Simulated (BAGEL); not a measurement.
# C2H4O (acetaldehyde): HF/def2-SVPD (density fitting with cc-pvqz-jkfit)

Aim: the vertical ionisation energy of C2H4O (acetaldehyde) at HF/def2-SVPD (density fitting with cc-pvqz-jkfit), from 2 runs. 

Program for the calculation: BAGEL 1.2.2.

**Measured values to compare with.**

From NIST CCCBDB, for the gas: dipole moment 2.69 D.

How close the calculation comes is told below.

## 1. The molecule

C2H4O: 7 atoms, total charge 0, spin state singlet. SMILES: `CC=O`. The coordinates come from a PBE0-D4/def2-TZVP relaxation.

Bond lengths: C1–C2 1.494 Å, C2–O3 1.200 Å, C1–H4 1.095 Å, C1–H5 1.089 Å, C1–H6 1.095 Å, C2–H7 1.113 Å. Angles: C1–C2–O3 124.8°, C1–C2–H7 115.0°, O3–C2–H7 120.2°, C2–C1–H4 109.4°, C2–C1–H5 110.9°, C2–C1–H6 109.4°, H4–C1–H5 110.2°, H4–C1–H6 106.5°, H5–C1–H6 110.2°.

## 2. A single-point energy at HF/def2-SVPD (density fitting with cc-pvqz-jkfit)

Input file job.json:

```json
{ "bagel" : [

{
  "title" : "molecule",
  "basis" : "def2-svpd.json",
  "df_basis" : "cc-pvqz-jkfit",
  "angstrom" : true,
  "geometry" : [
    { "atom" : "C", "xyz" : [      -0.499870,       0.318980,      -0.256180 ] },
    { "atom" : "C", "xyz" : [       0.667960,      -0.423170,       0.307880 ] },
    { "atom" : "O", "xyz" : [       1.559240,      -0.892950,      -0.343730 ] },
    { "atom" : "H", "xyz" : [      -1.426940,      -0.181110,       0.041630 ] },
    { "atom" : "H", "xyz" : [      -0.436060,       0.378160,      -1.341720 ] },
    { "atom" : "H", "xyz" : [      -0.535360,       1.324010,       0.176110 ] },
    { "atom" : "H", "xyz" : [       0.671030,      -0.523920,       1.416030 ] }
  ]
},

{ "title" : "hf", "charge" : 0 },

{ "title" : "print", "file" : "orbitals.molden", "orbitals" : true }

]}
```

The basis set def2-SVPD is read from a file made from the Basis Set Exchange's data (not shown).

Launch:

```sh
BAGEL_NUM_THREADS=1 BAGEL job.json > job.out
```

The program printed:

```text
* using 1 threads per process

  ===============================================================
  ===============================================================

  *** Geometry ***

  { "atom" : "C", "xyz" : [     -0.944617,      0.602785,     -0.484110 ] },
  { "atom" : "C", "xyz" : [      1.262261,     -0.799675,      0.581809 ] },
  { "atom" : "O", "xyz" : [      2.946537,     -1.687431,     -0.649556 ] },
  { "atom" : "H", "xyz" : [     -2.696526,     -0.342248,      0.078669 ] },
  { "atom" : "H", "xyz" : [     -0.824034,      0.714619,     -2.535483 ] },
  { "atom" : "H", "xyz" : [     -1.011684,      2.502016,      0.332800 ] },
  { "atom" : "H", "xyz" : [      1.268063,     -0.990065,      2.675909 ] },

  Number of auxiliary basis functions:      522

  Since a DF basis is specified, we compute 2- and 3-index integrals:
    o Being stored without compression. Storage requirement is 0.038 GB

  Number of basis functions:       95
  Number of electrons      :       24

    * METHOD: MOLECULE                             0.23

  *** RHF ***

  === Nuclear Repulsion ===
    69.9981840629

      * DIIS with orbital gradients will be used.

  === RHF iteration (def2-svpd.json) ===
      0       -152.59962230          0.02016815           0.04
      1       -152.71431910          0.01585788           0.05
      2       -152.80710580          0.00253758           0.05
      3       -152.81003465          0.00093134           0.04
      4       -152.81049378          0.00021299           0.05
      5       -152.81054914          0.00007303           0.04
      6       -152.81055675          0.00002170           0.05
      7       -152.81055733          0.00000660           0.04
      8       -152.81055736          0.00000141           0.05
      9       -152.81055736          0.00000042           0.05
     10       -152.81055736          0.00000020           0.05
     11       -152.81055736          0.00000006           0.05
     12       -152.81055736          0.00000002           0.04
     13       -152.81055736          0.00000001           0.05
    * SCF iteration converged.

    * Permanent dipole moment:
           (    1.024979,    -0.559471,    -0.534109) a.u.

    * METHOD: HF                                   0.75

    * METHOD: PRINT                                0.01

  ===============================================================
```

Run time: 1.2 s. Hardware: 1 thread of Arm Neoverse V2, shared host.

## 3. The doublet cation, same level

Input file input.json:

```json
{ "bagel" : [

{
  "title" : "molecule",
  "basis" : "def2-svpd.json",
  "df_basis" : "cc-pvqz-jkfit",
  "angstrom" : true,
  "geometry" : [
    { "atom" : "C", "xyz" : [   -0.499870,    0.318980,   -0.256180 ] },
    { "atom" : "C", "xyz" : [    0.667960,   -0.423170,    0.307880 ] },
    { "atom" : "O", "xyz" : [    1.559240,   -0.892950,   -0.343730 ] },
    { "atom" : "H", "xyz" : [   -1.426940,   -0.181110,    0.041630 ] },
    { "atom" : "H", "xyz" : [   -0.436060,    0.378160,   -1.341720 ] },
    { "atom" : "H", "xyz" : [   -0.535360,    1.324010,    0.176110 ] },
    { "atom" : "H", "xyz" : [    0.671030,   -0.523920,    1.416030 ] }
  ]
},
{
  "title" : "uhf",
  "charge" : 1,
  "nopen" : 1
},
{
  "title" : "print",
  "file" : "orbitals.molden",
  "orbitals" : true
}

]}
```

The basis set def2-SVPD is read from a file made from the Basis Set Exchange's data (not shown).

Launch:

```sh
BAGEL_NUM_THREADS=1 BAGEL input.json > input.out
```

The program printed:

```text
* using 1 threads per process

  ===============================================================
  ===============================================================

  *** Geometry ***

  { "atom" : "C", "xyz" : [     -0.944617,      0.602785,     -0.484110 ] },
  { "atom" : "C", "xyz" : [      1.262261,     -0.799675,      0.581809 ] },
  { "atom" : "O", "xyz" : [      2.946537,     -1.687431,     -0.649556 ] },
  { "atom" : "H", "xyz" : [     -2.696526,     -0.342248,      0.078669 ] },
  { "atom" : "H", "xyz" : [     -0.824034,      0.714619,     -2.535483 ] },
  { "atom" : "H", "xyz" : [     -1.011684,      2.502016,      0.332800 ] },
  { "atom" : "H", "xyz" : [      1.268063,     -0.990065,      2.675909 ] },

  Number of auxiliary basis functions:      522

  Since a DF basis is specified, we compute 2- and 3-index integrals:
    o Being stored without compression. Storage requirement is 0.038 GB

  Number of basis functions:       95
  Number of electrons      :       24

    * METHOD: MOLECULE                             0.23

  *** Open-shell HF ***

  === Nuclear Repulsion ===
    69.9981840629

      * DIIS with orbital gradients will be used.

  === UHF iteration (def2-svpd.json) ===
      0       -152.25224825          0.03676600           0.09
      1       -152.34542374          0.03274633           0.09
      2       -152.38620360          0.02588570           0.09
      3       -152.46548393          0.00408818           0.09
      4       -152.47504428          0.00242276           0.10
      5       -152.47992546          0.00105803           0.10
      6       -152.48092020          0.00019215           0.09
      7       -152.48096785          0.00008490           0.09
      8       -152.48099221          0.00004993           0.10
      9       -152.48100111          0.00002939           0.10
     10       -152.48100851          0.00001806           0.09
     11       -152.48101271          0.00000801           0.09
     12       -152.48101343          0.00000300           0.09
     13       -152.48101355          0.00000150           0.09
     14       -152.48101358          0.00000105           0.09
     15       -152.48101360          0.00000057           0.09
     16       -152.48101360          0.00000036           0.09
     17       -152.48101361          0.00000020           0.09
     18       -152.48101361          0.00000012           0.09
     19       -152.48101361          0.00000006           0.09
     20       -152.48101361          0.00000003           0.10
     21       -152.48101361          0.00000002           0.09
     22       -152.48101361          0.00000001           0.10
     23       -152.48101361          0.00000001           0.10
    * SCF iteration converged.

    * S^2 (UHF) is 0.7773

    * Permanent dipole moment:
           (    0.420970,    -0.186587,    -0.703051) a.u.

    * METHOD: UHF                                  2.35

    * METHOD: PRINT                                0.01

  ===============================================================
```

It took 2.8 s on 1 thread of Arm Neoverse V2, shared host.

## 4. Outcome

Level: HF/def2-SVPD (density fitting with cc-pvqz-jkfit).

```
                                          quantity          value
                       singlet C2H4O: total energy  -152.81056 Eh
                      singlet C2H4O: dipole moment         3.26 D
                        singlet C2H4O: HOMO energy      -11.69 eV
                        singlet C2H4O: LUMO energy        2.61 eV
                      singlet C2H4O: HOMO–LUMO gap       14.31 eV
                      doublet cation: total energy  -152.48101 Eh
                              doublet cation: ⟨S²⟩          0.777
vertical ionisation energy (to the doublet cation)       8.967 eV
```

The vertical ionisation energy comes to 8.97 eV (865 kJ/mol). The negative HOMO energy of the first species, 11.69 eV, lies 2.72 eV above that difference. At HF/def2-SVPD: The measured dipole moment is 2.69 D (NIST CCCBDB); the computed value is 0.57 D (21 %) too high.
